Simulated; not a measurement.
# CH₂Li (doublet): correlated methods under varied settings at distance C1–H3 = 2.447 Å

What do other methods and options give for CH₂Li (doublet) at this geometry, and how long do they take?

The runs use an electronic-structure code, Gaussian basis; the settings change from run to run.

40 further runs of the same task are left out: 22 for a known fault of the program, 17 that didn't finish, 1 set aside as unsound or not needed.

## 1. The geometry

The geometry derives from a PBE0/def2-TZVP stationary point (not a proven minimum). One bond is set to the value named and the two fragments are kept rigid.

4 atoms, charge 0, spin multiplicity 2.

Atoms are counted from 1 here; the program's logs count them from 0.

Bond lengths: C1–Li2 1.909 Å, C1–H4 1.100 Å. Angles: Li2–C1–H4 127.2°.

## 2. HF/def2-SVP

Contents of in.yaml:

```yaml
crystal:
  periodic: [false, false, false]
  atoms:
    - {symbol: C, position_ang: [0.000000, -0.051577, 0.528860]}
    - {symbol: Li, position_ang: [0.000000, -0.051577, -1.380155]}
    - {symbol: H, position_ang: [0.000000, 1.897517, 2.008333]}
    - {symbol: H, position_ang: [0.000000, -0.927737, 1.193915]}
basis:
  gaussian: {orbitals: def2-SVP}
magnetization: {spin_polarized: true, initial_magnetization: 1}
hamiltonian: {xc: hf, pseudopotentials: {relativity: none}}
accuracy: high
scf: {lower_state_search: off}
output: {orbitals: {seedname: orbitals}}
```

Run with:

```bash
> dft run in.yaml --threads 1 --pin off --events-out ev --progress --plain --max-ram 2393MiB
```

The program printed:

```text
Functional definition: HF
  name "HF"
  cite "Fock, Z. Phys. 61, 126 (1930) doi:10.1007/BF01340294"
  parent pbe
  exchange = exact_x
  correlation = 0
these checks for a lower state are left out or cut short: stability, starts, cluster_reference, orbital_swaps, neighbouring_geometries, increment
744 factors; integrals over basis functions are off by at most 3.2e-9 eV
mean field evaluation 1: about -1255.0470 eV, gradient 1.4e1 eV
mean field evaluation 2: about -1255.0466 eV, gradient 1.4e1 eV
mean field evaluation 4: about -1256.6996 eV, gradient 2.1e0 eV
mean field evaluation 8: about -1256.6503 eV, gradient 2.4e-1 eV
mean field evaluation 16: about -1258.5515 eV, gradient 6.2e-4 eV
mean field -1258.55151018 eV, -46.2509149223 hartree, gradient 2.0e-8 eV, S^2 1.668271; 0 other end points of the search recorded, 0 dependent functions left out
reference -1258.55151018 eV, -46.2509149223 hartree; 6, 5 occupied and 27, 28 virtual orbitals, 744 factors
Total energy: -1258.55151018 eV, -46.2509149223 hartree
Checks for a lower state left out: stability, starts, cluster_reference, orbital_swaps, neighbouring_geometries, increment
```

Wall time 0.21 s (1 thread of Arm Neoverse V1, shared host).

From the report: ⟨S²⟩ of the determinant 1.668 (pure doublet: 0.75). The determinant is far from a pure spin state, so its energy mixes those of several spin states (harmless only where they are near-degenerate, as at dissociation).

## 3. CCSD(T)/STO-3G

in.yaml, as its differences from that of step 2:

```diff
@@ -8,7 +8,7 @@
 basis:
-  gaussian: {orbitals: def2-SVP}
+  gaussian: {orbitals: STO-3G}
 magnetization: {spin_polarized: true, initial_magnetization: 1}
-hamiltonian: {xc: hf, pseudopotentials: {relativity: none}}
-accuracy: high
+hamiltonian: {xc: {name: PBE}}
+correlation: {method: ccsd_t, electrons: outside_noble_gas}
 scf: {lower_state_search: off}
-output: {orbitals: {seedname: orbitals}}
+output: {forces: true}
```

Launched as before.

The program printed (excerpt; [...] marks lines left out):

```text
Functional definition: PBE
  name "PBE"
  cite "Perdew, Burke & Ernzerhof, Phys. Rev. Lett. 77, 3865 (1996) doi:10.1103/PhysRevLett.77.3865"
  parent pbe
[...]
148 factors; integrals over basis functions are off by at most 1.6e-3 eV
[...]
mean field -1247.70048172 eV, -45.8521469815 hartree, gradient 6.3e-6 eV, S^2 1.591817; 0 other end points of the search recorded, 0 dependent functions left out
2 core orbitals not correlated: weight in the atoms' cores, before any rotation towards them, 1.000 or more for the frozen orbitals, at most 0.000 for the correlated occupied ones
reference -1241.39219046 eV, -45.6203215537 hartree; 4, 3 occupied and 6, 7 virtual orbitals, 148 factors
second order -1.33502070 eV of doubles, -0.30525112 eV of singles
cycle   1  -1.81937918 eV  change   -1.7e-1 eV  update   6.8e-2
[...]
cycle  28  -2.07024186 eV  change    2.3e-6 eV  update   8.1e-7
perturbative correction -0.08056792 eV, -0.0029608166 hartree
[...]
Total energy: -1243.54300025 eV, -45.6993623555 hartree
Atom 0 at     0.000000    -0.051577     0.528860 Å, force    -0.000000     0.663232    -1.234120 eV/Å
Atom 1 at     0.000000    -0.051577    -1.380155 Å, force     0.000000     0.317617     0.479587 eV/Å
Atom 2 at     0.000000     1.897517     2.008333 Å, force    -0.000000    -0.563840    -0.374044 eV/Å
Atom 3 at     0.000000    -0.927737     1.193915 Å, force     0.000000    -0.417009     1.128577 eV/Å
Dipole moment:    -0.000000    -0.126591    -0.620533 e Å
Checks for a lower state left out: starts, cluster_reference, orbital_swaps, neighbouring_geometries, increment
```

It took 1.1 s on 1 thread of Arm Neoverse V1, shared host.

From the report: ⟨S²⟩ of the determinant 1.592 (pure doublet: 0.75); correlation -2.1508 eV; T1 0.033; largest double amplitude 0.16. The determinant is far from a pure spin state, so its energy mixes those of several spin states (harmless only where they are near-degenerate, as at dissociation). The orbitals are Kohn-Sham ones, so correlation energy and T1 don't compare with those on Hartree-Fock orbitals.

## 4. MP2 on UHF/6-31G

Contents of in.yaml:

```yaml
crystal:
  periodic: [false, false, false]
  atoms:
    - {symbol: C, position_ang: [0.000000, -0.051577, 0.528860]}
    - {symbol: Li, position_ang: [0.000000, -0.051577, -1.380155]}
    - {symbol: H, position_ang: [0.000000, 1.897517, 2.008333]}
    - {symbol: H, position_ang: [0.000000, -0.927737, 1.193915]}
basis:
  gaussian: {orbitals: 6-31G, point_charges: [{charge: -1.00, position_ang: [3.425, 0.393, 0.170]}]}
magnetization: {spin_polarized: true, initial_magnetization: 1}
hamiltonian: {pseudopotentials: {relativity: scalar}}
correlation: {method: mp2, electrons: valence}
```

Same command.

The program printed (excerpt; [...] marks lines left out):

```text
Functional definition: HF
  name "HF"
  cite "Fock, Z. Phys. 61, 126 (1930) doi:10.1007/BF01340294"
  parent pbe
[...]
317 factors; integrals over basis functions are off by at most 2.8e-4 eV
[...]
mean field -1259.27365778 eV, -46.2774533569 hartree, gradient 3.7e-6 eV, S^2 1.665253; 9 other end points of the search recorded, 0 dependent functions left out
1 core orbitals not correlated: weight in the atoms' cores, before any rotation towards them, 1.000 or more for the frozen orbitals, at most 0.000 for the correlated occupied ones
reference -1259.27365778 eV, -46.2774533569 hartree; 5, 4 occupied and 16, 17 virtual orbitals, 317 factors
second order -1.60987623 eV of doubles, -0.00000000 eV of singles
Total energy: -1260.88353400 eV, -46.3366152170 hartree
Relativity: scalar
```

Run time: 0.24 s. Hardware: 1 thread of Arm Neoverse V1, shared host.

From the report: ⟨S²⟩ of the determinant 1.665 (pure doublet: 0.75). The determinant is far from a pure spin state, so its energy mixes those of several spin states (harmless only where they are near-degenerate, as at dissociation).

## 5. CCSD(T) on ROHF/6-31G

Contents of in.yaml:

```yaml
crystal:
  periodic: [false, false, false]
  atoms:
    - {symbol: C, position_ang: [0.000000, -0.051577, 0.528860]}
    - {symbol: Li, position_ang: [0.000000, -0.051577, -1.380155]}
    - {symbol: H, position_ang: [0.000000, 1.897517, 2.008333]}
    - {symbol: H, position_ang: [0.000000, -0.927737, 1.193915]}
basis:
  gaussian: {orbitals: 6-31G}
magnetization: {spin_polarized: false, initial_magnetization: 1}
hamiltonian: {pseudopotentials: {relativity: none}}
correlation: {method: ccsd_t, electrons: outside_noble_gas, diis_vectors: 1}
```

The command is unchanged.

The program printed (excerpt; [...] marks lines left out):

```text
Functional definition: HF
  name "HF"
  cite "Fock, Z. Phys. 61, 126 (1930) doi:10.1007/BF01340294"
  parent pbe
[...]
317 factors; integrals over basis functions are off by at most 2.8e-4 eV
[...]
mean field -1257.09328117 eV, -46.1973259944 hartree, gradient 6.1e-6 eV, S^2 0.750000; 12 other end points of the search recorded, 0 dependent functions left out
[...]
determinant -1257.09328117 eV, -46.1973259944 hartree, with singles and doubles -1261.06201740 eV, -46.3431743608 hartree
determinant -1256.98749572 eV, -46.1934384511 hartree, with singles and doubles -1259.52072787 eV, -46.2865330154 hartree
determinant -1256.61671904 eV, -46.1798126591 hartree, with singles and doubles -1259.12396715 eV, -46.2719523281 hartree
determinant -1254.00671314 eV, -46.0838967117 hartree, with singles and doubles -1258.30156385 eV, -46.2417295640 hartree
determinant -1256.48889407 eV, -46.1751151784 hartree, with singles and doubles -1261.11731884 eV, -46.3452066514 hartree
determinant -1256.48889407 eV, -46.1751151784 hartree, with singles and doubles -1261.15273053 eV, -46.3465080069 hartree
determinant -1257.09328117 eV, -46.1973259944 hartree, with singles and doubles -1261.13451429 eV, -46.3458385725 hartree
unrestricted determinant -1259.12017103 eV, -46.2718128230 hartree, S^2 1.6689
2 core orbitals not correlated: weight in the atoms' cores, before any rotation towards them, 1.000 or more for the frozen orbitals, at most 0.000 for the correlated occupied ones
reference -1257.09328117 eV, -46.1973259944 hartree; 4, 3 occupied and 16, 17 virtual orbitals, 317 factors
second order -2.59198607 eV of doubles, -0.02763457 eV of singles
cycle   1  -4.04123319 eV  change   -7.0e-8 eV  update   2.3e-6
perturbative correction -0.24794755 eV, -0.0091119042 hartree
Total energy: -1261.38246191 eV, -46.3549504793 hartree
```

Run time: 0.93 s. Hardware: 1 thread of Arm Neoverse V1, shared host.

From the report: correlation -4.2892 eV; T1 0.121; largest double amplitude 0.17.

## 6. CISD/def2-SVPD

in.yaml, as its differences from that of step 5:

```diff
@@ -8,5 +8,4 @@
 basis:
-  gaussian: {orbitals: 6-31G}
+  gaussian: {orbitals: def2-SVPD}
 magnetization: {spin_polarized: false, initial_magnetization: 1}
-hamiltonian: {pseudopotentials: {relativity: none}}
-correlation: {method: ccsd_t, electrons: outside_noble_gas, diis_vectors: 1}
+correlation: {active_space: {ras: {orbitals: [3, 1, 42], electrons: 7, max_holes: 2, max_particles: 2}, fixed_orbitals: true}}
```

Launched as before.

The program printed:

```text
Functional definition: HF
  name "HF"
  cite "Fock, Z. Phys. 61, 126 (1930) doi:10.1007/BF01340294"
  parent pbe
  exchange = exact_x
  correlation = 0
531 factors; integrals over basis functions are off by at most 2.1e-4 eV
mean field evaluation 1: about -1255.1865 eV, gradient 1.8e1 eV
mean field evaluation 2: about -1255.1865 eV, gradient 1.8e1 eV
mean field evaluation 4: about -1256.3423 eV, gradient 7.6e0 eV
mean field evaluation 8: about -1256.7062 eV, gradient 2.4e-1 eV
mean field evaluation 16: about -1255.6281 eV, gradient 1.3e1 eV
mean field evaluation 32: about -1243.7932 eV, gradient 2.5e1 eV
mean field evaluation 64: about -1256.7007 eV, gradient 5.5e-1 eV
mean field evaluation 96: about -1256.2085 eV, gradient 1.8e-3 eV
mean field -1256.70623404 eV, -46.1831022748 hartree, gradient 3.4e-6 eV, S^2 0.750000; 11 other end points of the search recorded, 0 dependent functions left out
reference -1256.70623404 eV, -46.1831022748 hartree; 6, 5 occupied and 42, 43 virtual orbitals, 531 factors
state -1261.53343873 eV, -46.3604987753 hartree
Total energy: -1261.53343873 eV, -46.3604987753 hartree
```

Wall time 1.7 s (1 thread of Arm Neoverse V1, shared host).

From the report: 23,710 determinants.

## 7. CASSCF(5,6)/cc-pVDZ

in.yaml, as its differences from that of step 6:

```diff
@@ -8,4 +8,4 @@
 basis:
-  gaussian: {orbitals: def2-SVPD}
+  gaussian: {orbitals: cc-pVDZ}
 magnetization: {spin_polarized: false, initial_magnetization: 1}
-correlation: {active_space: {ras: {orbitals: [3, 1, 42], electrons: 7, max_holes: 2, max_particles: 2}, fixed_orbitals: true}}
+correlation: {active_space: {window: {electrons: 5, orbitals: 6}}}
```

Same command.

The program printed (excerpt; [...] marks lines left out):

```text
Functional definition: HF
  name "HF"
  cite "Fock, Z. Phys. 61, 126 (1930) doi:10.1007/BF01340294"
  parent pbe
[...]
349 factors; integrals over basis functions are off by at most 6.5e-4 eV
[...]
mean field -1257.64984038 eV, -46.2177791682 hartree, gradient 4.6e-6 eV, S^2 0.750000; 11 other end points of the search recorded, 0 dependent functions left out
reference -1257.64984038 eV, -46.2177791682 hartree; 6, 5 occupied and 32, 33 virtual orbitals, 349 factors
state -1260.35699739 eV, -46.3172653535 hartree
the orbitals are reached from a further start. From the first start the search ends at -1260.34863521 eV, -46.3169580489 hartree
Total energy: -1260.35699739 eV, -46.3172653535 hartree
```

Wall time 2.5 s (1 thread of Arm Neoverse V1, shared host).

From the report: 300 determinants; active occupations 1.97, 1.56, 0.99, 0.44, 0.02, 0.01.

## 8. BCCD/6-31G

in.yaml, as its differences from that of step 7:

```diff
@@ -8,4 +8,6 @@
 basis:
-  gaussian: {orbitals: cc-pVDZ}
+  gaussian: {orbitals: 6-31G}
 magnetization: {spin_polarized: false, initial_magnetization: 1}
-correlation: {active_space: {window: {electrons: 5, orbitals: 6}}}
+hamiltonian: {xc: {name: PBE}}
+correlation: {method: bccd, electrons: outside_noble_gas}
+output: {forces: true}
```

Same command.

The program printed (excerpt; [...] marks lines left out):

```text
Functional definition: PBE
  name "PBE"
  cite "Perdew, Burke & Ernzerhof, Phys. Rev. Lett. 77, 3865 (1996) doi:10.1103/PhysRevLett.77.3865"
  parent pbe
[...]
317 factors; integrals over basis functions are off by at most 2.8e-4 eV
[...]
mean field -1264.81022995 eV, -46.4809186317 hartree, gradient 4.3e-7 eV, S^2 0.750000; 5 other end points of the search recorded, 0 dependent functions left out
[...]
unrestricted determinant -1259.12017103 eV, -46.2718128229 hartree, S^2 1.6689
2 core orbitals not correlated: weight in the atoms' cores, before any rotation towards them, 1.000 or more for the frozen orbitals, at most 0.000 for the correlated occupied ones
reference -1256.62704899 eV, -46.1801922780 hartree; 4, 3 occupied and 16, 17 virtual orbitals, 317 factors
second order -3.24330280 eV of doubles, -0.33300088 eV of singles
cycle   1  -3.62091801 eV  change   -6.8e-2 eV  update   1.7e-1
[...]
cycle  26  -4.53583723 eV  change   -9.3e-7 eV  update   3.9e-7
[...]
Total energy: -1261.16288622 eV, -46.3468812218 hartree
Atom 0 at     0.000000    -0.051577     0.528860 Å, force     0.000000     0.495316    -0.053009 eV/Å
Atom 1 at     0.000000    -0.051577    -1.380155 Å, force     0.000000     0.332554    -0.325486 eV/Å
Atom 2 at     0.000000     1.897517     2.008333 Å, force     0.000000    -0.759472    -0.521134 eV/Å
Atom 3 at     0.000000    -0.927737     1.193915 Å, force    -0.000000    -0.068398     0.899629 eV/Å
Dipole moment:    -0.000000    -0.277296    -1.197975 e Å
```

Wall time 3.2 s (1 thread of Arm Neoverse V1, shared host).

From the report: correlation -4.5358 eV; largest double amplitude 0.13.

## 9. CCSDT(Q)/STO-3G

Contents of in.yaml:

```yaml
crystal:
  periodic: [false, false, false]
  atoms:
    - {symbol: C, position_ang: [0.000000, -0.051577, 0.528860]}
    - {symbol: Li, position_ang: [0.000000, -0.051577, -1.380155]}
    - {symbol: H, position_ang: [0.000000, 1.897517, 2.008333]}
    - {symbol: H, position_ang: [0.000000, -0.927737, 1.193915]}
basis:
  gaussian: {orbitals: STO-3G, point_charges: [{charge: -0.50, position_ang: [4.302, -0.800, 0.278]}]}
magnetization: {spin_polarized: true, initial_magnetization: 1}
hamiltonian: {xc: {name: PBE0}}
correlation: {method: ccsdt_q, electrons: valence, diis_vectors: 2}
output: {forces: true}
```

Launched as before.

The program printed (excerpt; [...] marks lines left out):

```text
Functional definition: PBE0
  name "PBE0"
  cite "Adamo & Barone, J. Chem. Phys. 110, 6158 (1999) doi:10.1063/1.478522"
  cite "Perdew, Burke & Ernzerhof, Phys. Rev. Lett. 77, 3865 (1996) doi:10.1103/PhysRevLett.77.3865"
  parent pbe
[...]
185 factors; integrals over basis functions are off by at most 2.4e-7 eV
[...]
mean field -1247.97882971 eV, -45.8623760814 hartree, gradient 8.7e-6 eV, S^2 1.659773; 8 other end points of the search recorded, 0 dependent functions left out
1 core orbitals not correlated: weight in the atoms' cores, before any rotation towards them, 1.000 or more for the frozen orbitals, at most 0.000 for the correlated occupied ones
reference -1241.66109035 eV, -45.6302034423 hartree; 5, 4 occupied and 6, 7 virtual orbitals, 185 factors
second order -1.23133865 eV of doubles, -0.13621423 eV of singles
cycle   1  -1.55012737 eV  change   -1.8e-1 eV  update   7.1e-2
[...]
cycle  12  -1.91955924 eV  change   -8.0e-8 eV  update   7.1e-8
perturbative correction -0.01043558 eV, -0.0003835005 hartree
[...]
Total energy: -1243.59108518 eV, -45.7011294439 hartree
Atom 0 at     0.000000    -0.051577     0.528860 Å, force    -0.157187     0.772198    -1.211395 eV/Å
Atom 1 at     0.000000    -0.051577    -1.380155 Å, force     0.078716     0.296237     0.511445 eV/Å
Atom 2 at     0.000000     1.897517     2.008333 Å, force    -0.001055    -0.602491    -0.401836 eV/Å
Atom 3 at     0.000000    -0.927737     1.193915 Å, force     0.048820    -0.450180     1.131322 eV/Å
Dipole moment:     0.096521    -0.132381    -0.577719 e Å
```

Wall time 16 s (1 thread of Arm Neoverse V1, shared host).

From the report: ⟨S²⟩ of the determinant 1.660 (pure doublet: 0.75); correlation -1.9300 eV; T1 0.031; largest double amplitude 0.27. The determinant is far from a pure spin state, so its energy mixes those of several spin states (harmless only where they are near-degenerate, as at dissociation). The orbitals are Kohn-Sham ones, so correlation energy and T1 don't compare with those on Hartree-Fock orbitals.

## 10. BCCD on UHF/6-31++G**

Contents of in.yaml:

```yaml
crystal:
  periodic: [false, false, false]
  atoms:
    - {symbol: C, position_ang: [0.000000, -0.051577, 0.528860]}
    - {symbol: Li, position_ang: [0.000000, -0.051577, -1.380155]}
    - {symbol: H, position_ang: [0.000000, 1.897517, 2.008333]}
    - {symbol: H, position_ang: [0.000000, -0.927737, 1.193915]}
basis:
  gaussian: {orbitals: "6-31++G**"}
magnetization: {spin_polarized: true, initial_magnetization: 1}
correlation: {method: bccd, electrons: outside_noble_gas}
output: {forces: true}
```

The command is unchanged.

The program printed (excerpt; [...] marks lines left out):

```text
Functional definition: HF
  name "HF"
  cite "Fock, Z. Phys. 61, 126 (1930) doi:10.1007/BF01340294"
  parent pbe
[...]
464 factors; integrals over basis functions are off by at most 6.1e-4 eV
[...]
mean field -1259.56479365 eV, -46.2881524030 hartree, gradient 1.6e-6 eV, S^2 1.665475; 13 other end points of the search recorded, 0 dependent functions left out
determinant -1259.56479365 eV, -46.2881524030 hartree, with singles and doubles -1262.89969946 eV, -46.4107079309 hartree
determinant -1258.94603342 eV, -46.2654133838 hartree, with singles and doubles -1262.53573263 eV, -46.3973323967 hartree
determinant -1258.51036638 eV, -46.2494029153 hartree, with singles and doubles -1261.97330499 eV, -46.3766635622 hartree
determinant -1257.58503859 eV, -46.2153977464 hartree, with singles and doubles -1261.47853423 eV, -46.3584810722 hartree
[...]
2 core orbitals not correlated: weight in the atoms' cores, before any rotation towards them, 1.000 or more for the frozen orbitals, at most 0.000 for the correlated occupied ones
reference -1259.56479365 eV, -46.2881524030 hartree; 4, 3 occupied and 44, 45 virtual orbitals, 464 factors
second order -2.78398893 eV of doubles, -0.00000000 eV of singles
cycle   1  -3.38885600 eV  change   -3.3e-3 eV  update   2.3e-2
[...]
cycle  21  -3.37553748 eV  change    7.0e-7 eV  update   1.2e-6
[...]
Total energy: -1262.94033114 eV, -46.4122011175 hartree
Atom 0 at     0.000000    -0.051577     0.528860 Å, force     0.000000     0.166185     0.133637 eV/Å
Atom 1 at     0.000000    -0.051577    -1.380155 Å, force     0.000000     0.302831    -0.236369 eV/Å
Atom 2 at     0.000000     1.897517     2.008333 Å, force    -0.000000    -0.740863    -0.496732 eV/Å
Atom 3 at     0.000000    -0.927737     1.193915 Å, force     0.000000     0.271847     0.599464 eV/Å
Dipole moment:     0.000000    -0.286158    -1.355970 e Å
```

Wall time 8 s (1 thread of Arm Neoverse V1, shared host).

From the report: ⟨S²⟩ of the determinant 1.665 (pure doublet: 0.75); correlation -3.3755 eV; largest double amplitude 0.07. The determinant is far from a pure spin state, so its energy mixes those of several spin states (harmless only where they are near-degenerate, as at dissociation).

## 11. The runs in one table


| level | correlated | functions | energy (eV) | from FCI (meV) | time |
| --- | --- | --- | --- | --- | --- |
| HF/def2-SVP |  | 33 | -1258.5515 |  | 0.21 s |
| CCSD(T)/STO-3G (on PBE orbitals) | outside noble gas | 12 | -1243.5430 |  | 1.1 s |
| MP2 on UHF/6-31G (beside a point charge, relativity set) | valence | 22 | -1260.8835 |  | 0.24 s |
| CCSD(T) on ROHF/6-31G | outside noble gas | 22 | -1261.3825 |  | 0.93 s |
| CISD/def2-SVPD | outside noble gas | 48 | -1261.5334 |  | 1.7 s |
| CASSCF(5,6)/cc-pVDZ |  | 38 | -1260.3570 |  | 2.5 s |
| BCCD/6-31G (on PBE orbitals) | outside noble gas | 22 | -1261.1629 | 205.4 | 3.2 s |
| CCSDT(Q)/STO-3G (beside a point charge, on PBE0 orbitals) | valence | 12 | -1243.5911 |  | 16 s |
| BCCD on UHF/6-31++G** | outside noble gas | 50 | -1262.9403 |  | 8 s |

## 12. What came out

| quantity | value |
| --- | --- |
| runs | 9 |
| quickest | HF/def2-SVP, 0.21 s |
| slowest | CCSDT(Q)/STO-3G (beside a point charge, on PBE0 orbitals), 16 s |

**Reading.** Total energies in different bases, with other cores or another treatment of relativity can't be set against each other. CCSDT(Q)/STO-3G (beside a point charge, on PBE0 orbitals) took 76 times as long as HF/def2-SVP; the jobs differ in more than the method. Cores frozen from Kohn-Sham orbitals shift the total energy.
